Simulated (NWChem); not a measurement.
# C2H2F2 (vinylidene fluoride) at PBE0/3-21G

Aim: the vertical ionisation energy of C2H2F2 (vinylidene fluoride) at PBE0/3-21G, from 2 runs. 

The results are computed with NWChem 7.3.0.

**What was measured.**

NIST CCCBDB quotes, for the gas: dipole moment 1.38 D.

How close the calculation comes is told below.

**1. The structure to begin with**

C2H2F2 has 6 atoms, charge 0, and is taken as a singlet. SMILES: `C=C(F)F`. The coordinates come from a PBE0-D4/def2-TZVP relaxation.

Bond lengths: C1–C2 1.315 Å, C2–F3 1.313 Å, C2–F4 1.313 Å, C1–H5 1.079 Å, C1–H6 1.079 Å. Angles: C1–C2–F3 125.2°, C1–C2–F4 125.2°, F3–C2–F4 109.6°, C2–C1–H5 119.7°, C2–C1–H6 119.7°, H5–C1–H6 120.6°.

**2. A single-point energy at PBE0/3-21G**

File input.nw:

```
start input
memory stack 880 mb heap 220 mb global 1100 mb

geometry noautosym nocenter noautoz
 C    -0.115900    0.471000   -0.544400
 C     0.105000   -0.394600    0.420100
 F    -0.454900   -0.363600    1.607600
 F     0.919200   -1.422100    0.343000
 H     0.394200    0.360600   -1.488400
 H    -0.805600    1.284800   -0.384200
end

basis spherical bse
 C library 3-21G
 F library 3-21G
 H library 3-21G
end

dft
 xc pbe0
 grid fine
 convergence energy 1e-08
 iterations 100
 mulliken
 noprint "final vectors analysis"
end

task dft
```

The run is started by

```sh
nwchem input.nw > input.out
```

Log:

```text
[...]
          Wavefunction type:  closed shell.
          No. of atoms     :     6
          No. of electrons :    32
[...]
          Charge           :     0
          Spin multiplicity:     1
[...]
          AO basis - number of functions:    40
[...]
              XC Information
              --------------
                         PBE0 Method XC Functional
                     Hartree-Fock (Exact) Exchange  0.250
          PerdewBurkeErnzerhof Exchange Functional  0.750
            Perdew 1991 LDA Correlation Functional  1.000 local
           PerdewBurkeErnz. Correlation Functional  1.000 non-local
[...]
 d= 0,ls=0.0,diis     1   -275.1579860488 -3.93D+02  3.37D-02  9.86D-01     0.3
[...]
 d= 0,ls=0.0,diis     8   -275.2760709889 -9.27D-10  4.94D-06  8.16D-08     1.8
         Total DFT energy =     -275.276070988930
      One electron energy =     -614.370068094485
           Coulomb energy =      252.975728294871
    Exchange-Corr. energy =      -32.134931381839
 Nuclear repulsion energy =      118.253200192523
[...]
      Total Density - Mulliken Population Analysis
     ---------------------------------------------
    Atom       Charge   Shell Charges
 -----------   ------   -------------------------------------------------------
    1 C    6     6.55   1.99  0.39  1.70  0.98  1.51
    2 C    6     5.38   1.98  0.44  1.58  0.58  0.79
    3 F    9     9.28   1.98  0.45  2.48  1.56  2.80
    4 F    9     9.28   1.98  0.45  2.48  1.56  2.80
    5 H    1     0.75   0.46  0.29
    6 H    1     0.75   0.46  0.29
[...]
```

Run time: 2.4 s. Hardware: 1 thread of Intel Xeon Platinum 8488C (Sapphire Rapids), shared host; peak memory 0.11 GiB.

**3. The doublet cation at the same level**

File mymol.nw:

```
start mymol
memory total 2200 mb
charge 1

geometry units angstrom noautosym nocenter noautoz
 C     -0.115900     0.471000    -0.544400
 C      0.105000    -0.394600     0.420100
 F     -0.454900    -0.363600     1.607600
 F      0.919200    -1.422100     0.343000
 H      0.394200     0.360600    -1.488400
 H     -0.805600     1.284800    -0.384200
end

basis spherical bse
 * library 3-21G
end

dft
 xc pbe0
 mult 2
 grid fine
 convergence energy 1e-08
 maxiter 100
 mulliken
 noprint "final vectors analysis"
end

task dft energy
```

The run is started by

```sh
nwchem mymol.nw > mymol.out
```

Log:

```text
[...]
          Wavefunction type:  spin polarized.
          No. of atoms     :     6
          No. of electrons :    31
[...]
          Charge           :     1
          Spin multiplicity:     2
[...]
          AO basis - number of functions:    40
[...]
              XC Information
              --------------
                         PBE0 Method XC Functional
                     Hartree-Fock (Exact) Exchange  0.250
          PerdewBurkeErnzerhof Exchange Functional  0.750
            Perdew 1991 LDA Correlation Functional  1.000 local
           PerdewBurkeErnz. Correlation Functional  1.000 non-local
[...]
 d= 0,ls=0.0,diis     1   -274.6895714934 -3.93D+02  3.25D-02  5.40D-01     0.5
[...]
 d= 0,ls=0.0,diis    11   -274.8957392552 -3.82D-09  2.85D-07  2.66D-10     3.9
[...]
         Total DFT energy =     -274.895739255230
      One electron energy =     -604.221162102024
           Coulomb energy =      242.775355309795
    Exchange-Corr. energy =      -31.703132655525
 Nuclear repulsion energy =      118.253200192523
[...]
      Total Density - Mulliken Population Analysis
     ---------------------------------------------
    Atom       Charge   Shell Charges
 -----------   ------   -------------------------------------------------------
    1 C    6     6.33   1.99  0.43  1.65  1.07  1.20
    2 C    6     5.22   1.98  0.47  1.55  0.58  0.63
    3 F    9     9.13   1.98  0.46  2.45  1.57  2.67
    4 F    9     9.13   1.98  0.46  2.45  1.57  2.67
    5 H    1     0.60   0.45  0.15
    6 H    1     0.60   0.45  0.15
[...]
      <S2> =      0.7522 (Exact =     0.7500)
[...]
```

Wall time 4.5 s (1 thread of Intel Xeon Platinum 8488C (Sapphire Rapids), shared host); peak memory 0.11 GiB.

**4. Results**

At PBE0/3-21G:

| quantity | value |
| --- | --- |
| singlet C2H2F2: total energy | -275.27607 Eh |
| singlet C2H2F2: dipole moment | 1.12 D |
| doublet cation: total energy | -274.89574 Eh |
| doublet cation: ⟨S²⟩ | 0.752 |
| vertical ionisation energy (to the doublet cation) | 10.349 eV |

**Reading.** Removing an electron at fixed nuclei costs 10.35 eV (999 kJ/mol). Mulliken charges (singlet C2H2F2) run from -0.55 on C1 to +0.62 on C2. At PBE0/3-21G: Experiment gives 1.38 D for the dipole moment (NIST CCCBDB), so the computed value is 0.26 D (19 %) too low.
